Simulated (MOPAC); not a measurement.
MOPAC input (AM1):

```
AM1 FORCE THERMO(298,298) PRECISE LET CHARGE=1 GEO-OK AUX(PRECISION=9) THREADS=1
H2P

P    -0.00351795 1   -0.00224522 1    0.08294161 1
H     0.03414450 1    1.03269708 1   -0.75390033 1
H     0.03213497 1   -0.99039622 1   -0.80875053 1
```

Output:

```
 *******************************************************************************
 **                                                                           **
 **                              MOPAC v23.2.5                                **
 **                                                                           **
 *******************************************************************************
 ** MOPAC's Digital Object Identifier: https://doi.org/10.5281/zenodo.6511958 **
 **                                                                           **
 ** Please cite the open-source release paper for use of this MOPAC version:  **
 ** J. E. Moussa and J. J. P. Stewart (2026)                                  **
 ** MOPAC: An open-source semiempirical molecular orbital program             **
 ** J. Open Source Softw., 11(119), 8025, https://doi.org/10.21105/joss.08025 **
 *******************************************************************************

                              AM1 CALCULATION RESULTS

 *******************************************************************************
 *  AM1        - The AM1 Hamiltonian to be used
 *  GEO-OK     - OVERRIDE INTERATOMIC DISTANCE AND OTHER SAFETY CHECKS
 *
 *
 *
 *                 CHARGE ON SYSTEM = +1
 *
 *
 *
 *  LET        - OVERRIDE SOME SAFETY CHECKS
 *  PRECISE    - TIGHTER CRITERIA TO BE USED
 *  FORCE      - FORCE CALCULATION SPECIFIED
 *  AUX        - OUTPUT AUXILIARY INFORMATION
 *  THERMO     - THERMODYNAMIC QUANTITIES TO BE CALCULATED
 *******************************************************************************
AM1 FORCE THERMO(298,298) PRECISE LET CHARGE=1 GEO-OK AUX(PRECISION=9) THREADS=1
 H2P

   ATOM   CHEMICAL          X               Y               Z
  NUMBER   SYMBOL      (ANGSTROMS)     (ANGSTROMS)     (ANGSTROMS)

     1       P         -0.00351795  *  -0.00224522  *   0.08294161  *
     2       H          0.03414450  *   1.03269708  *  -0.75390033  *
     3       H          0.03213497  *  -0.99039622  *  -0.80875053  *

          CARTESIAN COORDINATES

    NO.       ATOM           X           Y           Z

     1         P         -0.0035     -0.0022      0.0829
     2         H          0.0341      1.0327     -0.7539
     3         H          0.0321     -0.9904     -0.8088

  H: (AM1): M.J.S. DEWAR ET AL, J. AM. CHEM. SOC. 107 3902-3909 (1985)
  P: (AM1): M.J.S.DEWAR, JIE, C, THEOCHEM, 187, 1 (1989)

           Empirical Formula: H2 P  =     3 atoms

      MOLECULAR POINT GROUP   :   C2v

      RHF CALCULATION, NO. OF DOUBLY OCCUPIED LEVELS = 3

          HEAT OF FORMATION =     254.842748 KCALS/MOLE

          CARTESIAN COORDINATE DERIVATIVES

   NUMBER  ATOM         X            Y            Z

     1       P      0.015931     0.018641     0.000000
     2       H     -0.029509     0.009107     0.000000
     3       H      0.013578    -0.027749     0.000000

 DIPOLE           X         Y         Z       TOTAL
 POINT-CHG.    -0.377    -0.441     0.000     0.580
 HYBRID         1.504     1.759    -0.000     2.314
 SUM            1.127     1.318     0.000     1.735

          GRADIENT NORM =   0.05009

          MOLECULAR WEIGHT =   32.99

          ROTATIONAL CONSTANTS IN CM(-1)

          A =   11.89426455   B =    8.16690829   C =    4.84215796

           PRINCIPAL MOMENTS OF INERTIA IN UNITS OF 10**(-40)*GRAM-CM**2

          A =        2.3535   B =        3.4276   C =        5.7810

          ORIENTATION OF MOLECULE IN FORCE CALCULATION

    NO.       ATOM         X         Y         Z

     1          P      -0.0344   -0.0402    0.0000
     2          H       1.2971   -0.0402    0.0000
     3          H      -0.2410    1.2752   -0.0000

    FIRST DERIVATIVES WILL BE USED IN THE CALCULATION OF SECOND DERIVATIVES

    FOR POINT-GROUP C2v  THERE ARE   4 UNIQUE SYMMETRY FUNCTIONS.


(To convert to Hartree/Bohr^2, multiply by (10^(-21) x N x a0^2)/(4.184 x 627.51) =  0.0642)

           FORCE MATRIX IN MILLIDYNES/ANGSTROM

                  P  1       H  2       H  3
 ------------------------------------------
     P    1   5.273615
     H    2   3.406175   3.423017
     H    3   3.406234   0.341739   3.423017

          HEAT OF FORMATION =     254.842748 KCALS/MOLE

          ZERO POINT ENERGY       8.496 KCAL/MOL

           NORMAL COORDINATE ANALYSIS (Total motion = 1 Angstrom)

   Root No.       1         2         3

                 1 A1      2 A1      1 B2

                1076.6    2407.7    2458.5

           1   -0.0156   -0.0131   -0.0183
           2   -0.0182   -0.0153    0.0157
           3    0.0000    0.0000   -0.0000
           4   -0.0042    0.4898    0.4879
           5    0.4880   -0.0110    0.0000
           6   -0.0000    0.0000   -0.0000
           7    0.4827   -0.0869    0.0757
           8    0.0716    0.4821   -0.4820
           9   -0.0000   -0.0000    0.0000

           MASS-WEIGHTED COORDINATE ANALYSIS (NORMAL COORDINATES)

   Root No.       1         2         3

                 1 A1      2 A1      1 B2

                1076.6    2407.7    2458.5

           1   -0.1228   -0.1036   -0.1447
           2   -0.1436   -0.1211    0.1237
           3    0.0000    0.0000   -0.0000
           4   -0.0060    0.6979    0.6942
           5    0.6943   -0.0157    0.0000
           6   -0.0000    0.0000   -0.0000
           7    0.6869   -0.1238    0.1077
           8    0.1019    0.6870   -0.6858
           9   -0.0000   -0.0000    0.0000

          DESCRIPTION OF VIBRATIONS

 VIBRATION          1    1A1         ATOM PAIR     ENERGY CONTRIBUTION    RADIAL
 FREQUENCY          1076.57         P 1 -- H 3         +50.0% ( 51.9%)      1.9%
 TRANSITION DIPOLE   0.4923         P 1 -- H 2         +50.0% ( 51.9%)      1.9%
 TRAVEL (Ang.)       0.3511
 REDUCED MASS        0.5081
 EFFECTIVE MASS      1.4559
 FORCE CONSTANT      0.3470

 VIBRATION          2    2A1         ATOM PAIR     ENERGY CONTRIBUTION    RADIAL
 FREQUENCY          2407.65         P 1 -- H 2         +50.0% ( 71.2%)     98.3%
 TRANSITION DIPOLE   0.9845         P 1 -- H 3         +50.0% ( 71.2%)     98.3%
 TRAVEL (Ang.)       0.2370
 REDUCED MASS        0.4987
 EFFECTIVE MASS      1.2576
 FORCE CONSTANT      1.7031

 VIBRATION          3    1B2         ATOM PAIR     ENERGY CONTRIBUTION    RADIAL
 FREQUENCY          2458.49         P 1 -- H 3         +50.0% ( 70.3%)     97.9%
 TRANSITION DIPOLE   0.2655         P 1 -- H 2         +50.0% ( 70.3%)     97.9%
 TRAVEL (Ang.)       0.2322
 REDUCED MASS        0.5088
 EFFECTIVE MASS      1.3670
 FORCE CONSTANT      1.8117

      SYMMETRY NUMBER FOR POINT-GROUP C2v =  2

          SYSTEM IS A GROUND STATE

 H2P

          MOLECULE IS NOT LINEAR

          THERE ARE  3 GENUINE VIBRATIONS IN THIS SYSTEM
          THIS THERMODYNAMICS CALCULATION IS LIMITED TO
          MOLECULES WHICH HAVE NO INTERNAL ROTATIONS

                    CALCULATED THERMODYNAMIC PROPERTIES
                                          *
   TEMP. (K)   PARTITION FUNCTION   H.O.F.    ENTHALPY  HEAT CAPACITY ENTROPY
                                   KCAL/MOL   CAL/MOLE    CAL/K/MOL  CAL/K/MOL

 298.00  VIB.     0.1006D+01                    17.2231     0.3045     0.0688
         ROT.     0.1218D+03                   888.2803     2.9808    12.5242
         INT.     0.1225D+03                   905.5034     3.2853    12.5930
         TRA.     0.1832D+27                  1480.4672     4.9680    36.4101
         TOT.                      254.843    2385.9706     8.2533    49.0031

   *: NOTE: HEATS OF FORMATION ARE RELATIVE TO THE
            ELEMENTS IN THEIR STANDARD STATE AT 298K
              (=  Standard Enthalpy of Formation).

            Hvib:  Zero-point energy is not included.
                   frequencies of less than zero cm-1 are not included.
            Hrot = (3/2)RT
            Htra = (3/2)RT + pV = (5/2)RT

            Heat capacity is Cp, not Cv

          For more information, see: HTTP://OpenMOPAC.net/Manual/thermochemistry.html

           FORCE CONSTANT IN CARTESIAN COORDINATES (Millidynes/A)

    ATOM   CHEMICAL       X               Y               Z
   NUMBER   SYMBOL  FORCE CONSTANT  FORCE CONSTANT  FORCE CONSTANT

      1       P        3.761765        3.675642       -0.001072
      2       H        3.406270        0.332610       -0.000096
      3       H        0.419090        3.319791       -0.000096

 **********************
 *                    *
 * JOB ENDED NORMALLY *
 *                    *
 **********************

 == MOPAC DONE ==
```

The dipole moment of an ion depends on the origin.
